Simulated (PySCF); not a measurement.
Molecule: propargyl chloride (SMILES C#CCCl).

Mapped SMILES: `[CH:1]#[C:2][CH2:3][Cl:4]`; H(Xn) means a hydrogen on atom n.

Spin–spin couplings on one PBE0-D3(BJ)/def2-SVP geometry, PySCF 2.14, gas phase, non-relativistic, equivalent pairs averaged; isotopes $^{13}$C, $^{1}$H; basis pcJ-1.

Reference values (Hz): $^{1}J$(C1,H(C1)) = 252.0 (measured; liquid or solution (compiled); T. W. Keal, PhD thesis, Durham 2005 (values of Maximoff, Peralta, Barone, Scuseria 2005)).

Q: How do the couplings (Hz) change with the functional? Times are CPU seconds on shared hosts with different chips, so compare them loosely.

A: 
```
functional  functions  $^{1}J$(C1,H(C1))  abs. error  core-s
       LDA        142              221.4        30.6     9.3
       PBE        142              256.7         4.7      16
       KT2        142              283.2        31.2      16
     B3LYP        142              277.9        25.9      10
      PBE0        142              263.5        11.5      18
     B97-2        142              253.4         1.4      17
 BHandHLYP        142              295.9        43.9      20
 CAM-B3LYP        142              273.3        21.3      25
```

Errors compare magnitudes, without vibrational corrections. Closest: B97-2; furthest: BHandHLYP. Left out for a near triplet instability: HF/pcJ-1.

Hardware for the timed runs behind this: one thread of Arm Neoverse N1 or Arm Neoverse V1. The machines were shared with other jobs.
